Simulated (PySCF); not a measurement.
**SiO (SMILES O=[Si]): CCSDT(Q)/STO-6G**

What is the energy change on altering one bond length of SiO at CCSDT(Q)/STO-6G? The job is set up through a Python script.

Program for the calculation: PySCF 2.14.0.

24 further runs of the same task are left out: 13 that didn't finish, 11 set aside as unsound or not needed.

**Experimental background.**

The adiabatic ionisation energy of gaseous SiO is estimated as $11.59 \pm 0.01$ eV from 1+1 REMPI of a laser-ablated plume in a Paul trap, allowing for a lowering of the threshold by the trap field of at most about 17 meV [1]. An earlier photoelectron value, quoted in the same work, is $11.61 \pm 0.01$ eV [1]. The two agree within their uncertainties, though the photoelectron value is reported to disagree with an earlier fit to a Rydberg series [1].

The $A\,^1\Pi \leftarrow X\,^1\Sigma^+$ absorption of SiO in solid neon is a vibrational progression that starts at about 235 nm at 6 K [2] and extends to shorter wavelengths. A very weak progression from laser-vaporised $\mathrm{Mg_2SiO_4}$, also in neon, originates at 234 nm at 6.3 K [3]. In the gas, REMPI places the (5,0) band at 213.977 nm and the (6,0) band at 210.47 nm [1]. These are origins and single vibronic bands, not vertical excitation energies.

The Si–O stretching fundamental in solid neon lies at 1228 $\mathrm{cm^{-1}}$ at 6.3 K [3]; a second study, at 6.5 K, finds 1228.5 $\mathrm{cm^{-1}}$ in one experiment and 1228.0 $\mathrm{cm^{-1}}$ in the others [4]. Anharmonicity puts the harmonic wavenumber of the free molecule roughly 12 $\mathrm{cm^{-1}}$ above its fundamental.

Sources

[1] "IP determination and 1+1 REMPI spectrum of SiO at 210-220 nm with implications for SiO$^{+}$ ion trap loading" (2017, arXiv:1710.08905)
[2] "Formation of silicon oxide grains at low temperature" (2013, arXiv:1312.5517)
[3] "Cold condensation of dust in the ISM" (2015, arXiv:1502.00388)
[4] "Separate silicate and carbonaceous solids formed from mixed atomic and molecular species diffusing in neon ice" (2020, arXiv:2002.10728)

The runs below aren't set against these values.

## (1) Starting point

SiO has 2 atoms, charge 0, and is taken as a singlet. SMILES: `O=[Si]`. Geometry: relaxed at PBE0-D4/def2-TZVP.

Bond lengths: O1–Si2 1.509 Å.

## (2) The energy at CCSDT(Q)/STO-6G

The input, input.py:

```python
from pyscf import gto, cc

system = gto.Mole()
system.atom = [
    ('O', (-0.640700, 0.231500, -0.324000)),
    ('Si', (0.640700, -0.231500, 0.324000)),
]
system.basis = 'sto-6g'
system.verbose = 3
system.max_memory = 1860
system.build()

mf = system.RHF()
mf.conv_tol = 1e-10
mf.kernel()
if not mf.converged:
    mf = mf.newton().run(mf.mo_coeff, mf.mo_occ)

mycc = cc.CCSDT(mf, frozen=6)
mycc.kernel()
e_bracket, e_q = mycc.ccsdt_q()
energy = mycc.e_tot + e_q
print('E(%s) = %.9f' % ('CCSDT(Q)', energy))
```

Launch:

```
$ OMP_NUM_THREADS=1 python input.py
```

The log of the run:

```text
converged SCF energy = -362.392821275202
_make_eris_incore_RCCSDT

WARN: A large `blksize` is being used, which may cause large memory consumption
      for storing contraction intermediates. If memory is sufficient, consider using
      `pyscf.cc.rccsdt_highm.RCCSDT` instead.

WARN: A large `blksize_oovv` is being used, which may cause large memory consumption
      for storing contraction intermediates. If memory is sufficient, consider using
      `pyscf.cc.rccsdt_highm.RCCSDT` instead.

WARN: A large `blksize_oooo` is being used, which may cause large memory consumption
      for storing contraction intermediates. If memory is sufficient, consider using
      `pyscf.cc.rccsdt_highm.RCCSDT` instead.

RCCSDT converged
E(RCCSDT) = -362.5409524926444   E_corr = -0.1481312174426189
E_corr(same-spin) = -0.0320516027668196
E_corr(oppo-spin) = -0.116079614675799
_make_eris_incore_RCCSDT
E(CCSDT(Q)) = -362.539194995
```

Wall time 0.97 s (1 thread of Intel Xeon Platinum 8488C (Sapphire Rapids), shared host); peak memory 0.12 GiB.

## (3) The distorted shape at the same level

The input, job.py:

```python
from pyscf import gto, scf, cc

molecule = gto.Mole()
molecule.atom = [
    ('O', (-0.897003, 0.324108, -0.453612)),
    ('Si', (0.640700, -0.231500, 0.324000)),
]
molecule.max_memory = 1860
molecule.basis = 'sto-6g'
molecule.verbose = 3
molecule.build()

hf = scf.RHF(molecule)
hf.conv_tol = 1e-10
hf.kernel()
if not hf.converged:
    hf = hf.newton().run(hf.mo_coeff, hf.mo_occ)

mycc = cc.CCSDT(hf, frozen=6)
mycc.kernel()
e_bracket, e_q = mycc.ccsdt_q()
e_final = mycc.e_tot + e_q
print('E = %.10f Eh' % e_final)
```

Launch:

```
$ OMP_NUM_THREADS=1 python job.py
```

The log of the run:

```text
converged SCF energy = -362.288408004013
_make_eris_incore_RCCSDT

WARN: A large `blksize` is being used, which may cause large memory consumption
      for storing contraction intermediates. If memory is sufficient, consider using
      `pyscf.cc.rccsdt_highm.RCCSDT` instead.

WARN: A large `blksize_oovv` is being used, which may cause large memory consumption
      for storing contraction intermediates. If memory is sufficient, consider using
      `pyscf.cc.rccsdt_highm.RCCSDT` instead.

WARN: A large `blksize_oooo` is being used, which may cause large memory consumption
      for storing contraction intermediates. If memory is sufficient, consider using
      `pyscf.cc.rccsdt_highm.RCCSDT` instead.

RCCSDT converged
E(RCCSDT) = -362.4884299285804   E_corr = -0.2000219245675684
E_corr(same-spin) = -0.0436677716178531
E_corr(oppo-spin) = -0.156354152949715
_make_eris_incore_RCCSDT
E = -362.4874479224 Eh
```

It took 0.93 s on 1 thread of Intel Xeon Platinum 8488C (Sapphire Rapids), shared host; peak memory 0.1 GiB.

## (4) What came out

Level: CCSDT(Q)/STO-6G, 6 core orbitals frozen.

| quantity | value |
| --- | --- |
| first shape: total energy | -362.53919 Eh |
| first shape: dipole moment (Hartree–Fock density) | 2.02 D |
| first shape: HOMO energy (Hartree–Fock orbitals) | -7.76 eV |
| first shape: LUMO energy (Hartree–Fock orbitals) | 7.92 eV |
| first shape: HOMO–LUMO gap (Hartree–Fock orbitals) | 15.68 eV |
| first shape: correlation energy (6 core orbitals frozen) | -146.4 mEh |
| first shape: T1 diagnostic | 0.031 |
| distorted shape: total energy | -362.48745 Eh |
| distorted shape: dipole moment (Hartree–Fock density) | 2.87 D |
| distorted shape: HOMO energy (Hartree–Fock orbitals) | -6.13 eV |
| distorted shape: LUMO energy (Hartree–Fock orbitals) | 6.31 eV |
| distorted shape: HOMO–LUMO gap (Hartree–Fock orbitals) | 12.44 eV |
| distorted shape: correlation energy (6 core orbitals frozen) | -199.0 mEh |
| distorted shape: T1 diagnostic | 0.078 |
| energy change with the O1–Si2 bond stretched from 1.509 to 1.811 Å | 1.408 eV |

What this shows: With the O1–Si2 bond stretched from 1.509 to 1.811 Å the energy rises by 1.41 eV (136 kJ/mol). The first shape isn't relaxed at this level, so the change isn't measured from a minimum. The minimal basis adds a large error of its own. The T1 diagnostic (first shape) of 0.031 is above the customary mark for such species, so a single reference may not serve. The T1 diagnostic (distorted shape) of 0.078 is above the customary mark for such species, so a single reference may not serve.
